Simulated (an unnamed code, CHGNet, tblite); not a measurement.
## Equilibrium lattice constant a of chalcopyrite ZnGeP₂: levels of theory against measurement

Reference value: 5.463 Å (measured, temperature not stated, not corrected to a static lattice; as tabulated in Rashkeev et al. (1999), arXiv:cond-mat/9809378).

**Question.** What do GFN2-xTB, CHGNet 0.3.0, LDA, PBE, PBEsol-D3(BJ), rVV10, HSE06 give, and how far is each from the reference?

**Answer.** 
| level (code) | value (Å) | difference (%) |
|---|---|---|
| GFN2-xTB (tblite) | 5.604 | +2.58 |
| CHGNet 0.3.0 (CHGNet) | 5.535 | +1.32 |
| LDA (unnamed code) | 5.374 | -1.63 |
| PBE (unnamed code) | 5.500 | +0.68 |
| PBEsol-D3(BJ) (unnamed code) | 5.374 | -1.63 |
| rVV10 (unnamed code) | 5.521 | +1.06 |
| HSE06 (unnamed code) | 5.473 | +0.18 |

The reference's temperature isn't stated, so close values are not ranked against it. Off by more than 1.25 % (a bound picked here): GFN2-xTB (+2.58 %), CHGNet 0.3.0 (+1.32 %), LDA (-1.63 %), PBEsol-D3(BJ) (-1.63 %).

The measured value isn't corrected to a static lattice, so vibrations enter the comparison. A static lattice is as a rule a little smaller than the measured one.  GFN2-xTB: the method was fitted mainly to molecules. GFN2-xTB: the run uses a supercell at the zone centre in place of a k mesh. Cutoffs and k meshes differ between the levels. The unnamed code's density-functional and Hartree–Fock values are scalar-relativistic unless marked +SOC, with PAW data made under PBE.

Machine-learned potentials (CHGNet 0.3.0) are trained on DFT data, which may include these solids.

Differences are worked out from the printed values.

The unnamed code is a quantum-chemistry and plane-wave program.
